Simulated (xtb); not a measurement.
xtb input (GFN2-xTB):

```bash
xtb mol.xyz --gfn 2 --sp --chrg 1 --uhf 1
```
mol.xyz:
```
11

N     -0.00830295    -0.00857741     1.41153999
C      0.00810884     0.00837688    -1.37854107
C     -0.00946765     1.13487320     0.72647824
C      0.00100216    -1.14361852     0.71269428
C      0.00942122    -1.18916620    -0.67673701
C     -0.00154475     1.19730303    -0.66229982
H      0.01447612     0.01495463    -2.46100794
H     -0.01710307     2.04593336     1.31559467
H      0.00177208    -2.06177112     1.29074470
H      0.01679961    -2.14109152    -1.19083558
H     -0.00294306     2.15540611    -1.16484348
```

Output:

```
-----------------------------------------------------------
     |                   =====================                   |
     |                           x T B                           |
     |                   =====================                   |
     |                         S. Grimme                         |
     |          Mulliken Center for Theoretical Chemistry        |
     |                    University of Bonn                     |
      -----------------------------------------------------------

   xtb is free software: you can redistribute it and/or modify it under
   the terms of the GNU Lesser General Public License as published by
   the Free Software Foundation, either version 3 of the License, or
   (at your option) any later version.

   xtb is distributed in the hope that it will be useful,
   but WITHOUT ANY WARRANTY; without even the implied warranty of
   MERCHANTABILITY or FITNESS FOR A PARTICULAR PURPOSE.  See the
   GNU Lesser General Public License for more details.

   Cite this work as:
   * C. Bannwarth, E. Caldeweyher, S. Ehlert, A. Hansen, P. Pracht,
     J. Seibert, S. Spicher, S. Grimme, WIREs Comput. Mol. Sci., 2020, 11,
     e01493. DOI: 10.1002/wcms.1493

   for GFN2-xTB:
   * C. Bannwarth, S. Ehlert and S. Grimme., J. Chem. Theory Comput., 2019,
     15, 1652-1671. DOI: 10.1021/acs.jctc.8b01176
   for GFN1-xTB:
   * S. Grimme, C. Bannwarth, P. Shushkov, J. Chem. Theory Comput., 2017,
     13, 1989-2009. DOI: 10.1021/acs.jctc.7b00118
   for GFN0-xTB:
   * P. Pracht, E. Caldeweyher, S. Ehlert, S. Grimme, ChemRxiv, 2019, preprint.
     DOI: 10.26434/chemrxiv.8326202.v1
   for GFN-FF:
   * S. Spicher and S. Grimme, Angew. Chem. Int. Ed., 2020, 59, 15665-15673.
     DOI: 10.1002/anie.202004239

   for ALPB and GBSA implicit solvation:
   * S. Ehlert, M. Stahn, S. Spicher, S. Grimme, J. Chem. Theory Comput.,
     2021, 17, 4250-4261. DOI: 10.1021/acs.jctc.1c00471

   for ddCOSMO and CPCM-X implicit solvation:
   * M. Stahn, S. Ehlert, S. Grimme, J. Phys. Chem. A,
     2023, XX, XXXX-XXXX. DOI: 10.1021/acs.jpca.3c04382

   for DFT-D4:
   * E. Caldeweyher, C. Bannwarth and S. Grimme, J. Chem. Phys., 2017,
     147, 034112. DOI: 10.1063/1.4993215
   * E. Caldeweyher, S. Ehlert, A. Hansen, H. Neugebauer, S. Spicher,
     C. Bannwarth and S. Grimme, J. Chem. Phys., 2019, 150, 154122.
     DOI: 10.1063/1.5090222
   * E. Caldeweyher, J.-M. Mewes, S. Ehlert and S. Grimme, Phys. Chem. Chem. Phys.
     2020, 22, 8499-8512. DOI: 10.1039/D0CP00502A

   for sTDA-xTB:
   * S. Grimme and C. Bannwarth, J. Chem. Phys., 2016, 145, 054103.
     DOI: 10.1063/1.4959605

   in the mass-spec context:
   * V. Asgeirsson, C. Bauer and S. Grimme, Chem. Sci., 2017, 8, 4879.
[...]
         :: -> anisotropic XC          0.015301775099 Eh    ::
         :: -> dispersion             -0.006112476609 Eh    ::
         :: repulsion energy           0.277094075407 Eh    ::
         :: add. restraining           0.000000000000 Eh    ::
         :: total charge               1.000000000639 e     ::
         :::::::::::::::::::::::::::::::::::::::::::::::::::::

           -------------------------------------------------
          |                Property Printout                |
           -------------------------------------------------

    * Orbital Energies and Occupations

         #    Occupation            Energy/Eh            Energy/eV
      -------------------------------------------------------------
         1        2.0000           -0.9052612             -24.6334
       ...           ...                  ...                  ...
         3        2.0000           -0.8604392             -23.4137
         4        2.0000           -0.8212825             -22.3482
         5        2.0000           -0.8146129             -22.1667
         6        2.0000           -0.7635681             -20.7777
         7        2.0000           -0.7522616             -20.4701
         8        2.0000           -0.7479740             -20.3534
         9        2.0000           -0.7190468             -19.5663
        10        2.0000           -0.7074420             -19.2505
        11        2.0000           -0.7009976             -19.0751
        12        2.0000           -0.6710731             -18.2608
        13        2.0000           -0.6577817             -17.8992
        14        2.0000           -0.6499021             -17.6847
        15        1.0000           -0.6254351             -17.0190 (HOMO)
        16                         -0.4900918             -13.3361 (LUMO)
        17                         -0.4682950             -12.7430
        18                         -0.3462270              -9.4213
        19                         -0.0947363              -2.5779
        20                         -0.0844615              -2.2983
        21                         -0.0577709              -1.5720
        22                         -0.0459315              -1.2499
        23                         -0.0409919              -1.1154
        24                          0.0664134               1.8072
        25                          0.1507311               4.1016
        26                          0.1821185               4.9557
       ...                                ...                  ...
        29                          0.3827243              10.4145
      -------------------------------------------------------------
                  HL-Gap            0.1353433 Eh            3.6829 eV
             Fermi-level           -0.5977159 Eh          -16.2647 eV

     #   Z          covCN         q      C6AA      α(0)
     1   7 N        1.833     0.038    21.250     6.831
     2   6 C        2.925     0.020    27.565     8.610
     3   6 C        2.904     0.073    26.373     8.421
     4   6 C        2.904     0.073    26.373     8.421
     5   6 C        2.912     0.008    27.838     8.652
     6   6 C        2.912     0.008    27.838     8.652
     7   1 H        0.925     0.169     1.269     1.762
     8   1 H        0.925     0.160     1.326     1.800
     9   1 H        0.925     0.160     1.326     1.800
    10   1 H        0.925     0.146     1.422     1.865
    11   1 H        0.925     0.146     1.422     1.865

 Mol. C6AA /au·bohr⁶  :       1330.421382
 Mol. C8AA /au·bohr⁸  :      33119.773261
 Mol. α(0) /au        :         58.677794

Wiberg/Mayer (AO) data.
largest (>0.10) Wiberg bond orders for each atom

 ---------------------------------------------------------------------------
     #   Z sym  total        # sym  WBO       # sym  WBO       # sym  WBO
 ---------------------------------------------------------------------------
     1   7 N    3.388 --     4 C    1.491     3 C    1.491     2 C    0.151
     2   6 C    3.977 --     5 C    1.444     6 C    1.444     7 H    0.876
                             1 N    0.151
     3   6 C    3.951 --     1 N    1.491     6 C    1.361     8 H    0.907
                             5 C    0.121
     4   6 C    3.951 --     1 N    1.491     5 C    1.361     9 H    0.907
                             6 C    0.121
     5   6 C    3.961 --     2 C    1.444     4 C    1.361    10 H    0.929
                             3 C    0.121
     6   6 C    3.961 --     2 C    1.444     3 C    1.361    11 H    0.929
                             4 C    0.121
     7   1 H    0.968 --     2 C    0.876
     8   1 H    0.973 --     3 C    0.907
     9   1 H    0.973 --     4 C    0.907
    10   1 H    0.978 --     5 C    0.929
    11   1 H    0.978 --     6 C    0.929
 ---------------------------------------------------------------------------

Topologies differ in total number of bonds
Writing topology from bond orders to xtbtopo.mol

molecular dipole:
                 x           y           z       tot (Debye)
 q only:        0.002       0.003      -0.420
   full:        0.003       0.003      -0.500       1.270
molecular quadrupole (traceless):
                xx          xy          yy          xz          yz          zz
 q only:       -9.060      -0.071       6.507      -0.069       0.024       2.554
  q+dip:      -12.094      -0.092       8.140      -0.095       0.025       3.954
   full:       -9.169      -0.072       6.617      -0.069       0.024       2.552

           -------------------------------------------------
          | TOTAL ENERGY              -15.648249521403 Eh   |
          | GRADIENT NORM               0.098515650524 Eh/α |
Note: The following floating-point exceptions are signalling: IEEE_UNDERFLOW_FLAG IEEE_DENORMAL
normal termination of xtb
          | HOMO-LUMO GAP               3.682878763319 eV   |
           -------------------------------------------------

------------------------------------------------------------------------
------------------------------------------------------------------------
 total:
 SCF:
```
